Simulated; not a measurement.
## Volume per atom of some solids

Method: revPBE (plane waves, PAW). References are measured values corrected to a static lattice. The table is a random draw of 6 from 9 solids with such references.

Values in Å³/atom.

```json
[
 {"solid": "hcp Zr", "reference": "23.18¶", "revPBE": "23.80", "error (%)": "+2.7"},
 {"solid": "hcp Sc", "reference": "24.77¶", "revPBE": "25.36", "error (%)": "+2.4"},
 {"solid": "hcp Ti", "reference": "17.50¶", "revPBE": "17.76", "error (%)": "+1.5"},
 {"solid": "body-centred tetragonal In", "reference": "25.70¶", "revPBE": "28.39", "error (%)": "+10.5"},
 {"solid": "hcp Tl", "reference": "27.99¶", "revPBE": "33.04", "error (%)": "+18.0"},
 {"solid": "hcp Cd", "reference": "21.01¶", "revPBE": "23.93", "error (%)": "+13.9"}
]
```

Over these 6 solids the mean error is +8.2 %, the mean absolute error 8.2 % (median 6.6 %), and the worst case hcp Tl at +18.0 %; the value is too high in 6 of 6 cases. Over all 9, from unrounded values, the mean error is +6.3 % and the mean absolute error 6.3 % (median 3.0 %).

All these references are brought to a static lattice.

Spin–orbit coupling is left out, also for the solids with elements from indium on (body-centred tetragonal In, hcp Tl); its size isn't shown.

¶ marks references of a special kind: hcp Zr, 23.18 Å³/atom (measured, copied from a table, unchecked, extrapolated to 0 K and zero-point effects removed; as tabulated in Lejaeghere et al. (2013), arXiv:1204.2733); hcp Sc, 24.77 Å³/atom (measured, copied from a table, unchecked, extrapolated to 0 K and zero-point effects removed; as tabulated in Lejaeghere et al. (2013), arXiv:1204.2733); hcp Ti, 17.50 Å³/atom (measured, copied from a table, unchecked, extrapolated to 0 K and zero-point effects removed; as tabulated in Lejaeghere et al. (2013), arXiv:1204.2733); body-centred tetragonal In, 25.70 Å³/atom (measured, copied from a table, unchecked, extrapolated to 0 K and zero-point effects removed; as tabulated in Lejaeghere et al. (2013), arXiv:1204.2733); hcp Tl, 27.99 Å³/atom (measured, copied from a table, unchecked, extrapolated to 0 K and zero-point effects removed; as tabulated in Lejaeghere et al. (2013), arXiv:1204.2733); hcp Cd, 21.01 Å³/atom (measured, copied from a table, unchecked, extrapolated to 0 K and zero-point effects removed; as tabulated in Lejaeghere et al. (2013), arXiv:1204.2733).

Differences are worked out from the printed values.

Caveats: the cell is over a tenth larger than the published one: the level's own overestimate first of all, though another phase or state, or a fault of the published cell, is possible (hcp Tl, hcp Cd, body-centred tetragonal In). The program's density-functional and Hartree–Fock values are scalar-relativistic unless marked +SOC, with PAW data made under PBE.

The program's runs of the 6 crystals in the table have no spin polarisation; hcp Co, among the 9, was started with magnetic moments.

Not in this set, of the solids of all kinds but layered and molecular ones with a reference value in our tables and a result at some level: 295 for a reference at room or unstated temperature; 58 for a cell known from the COD alone; 46 for a published cell of unstated conditions; 11 for no value at revPBE (not run, a failed fit, an unstable or unbound cell, or a value held back for tests); 5 for a high-temperature or high-pressure phase. These can be a level's best or worst cases. At least 150 more with a reference value are held back for tests. Solids without a released value at any level aren't counted. Cubic solids are told by their lattice constant and aren't counted here. The metals Ce to Yb are counted apart.

References as tabulated in Lejaeghere et al. (2013), arXiv:1204.2733.
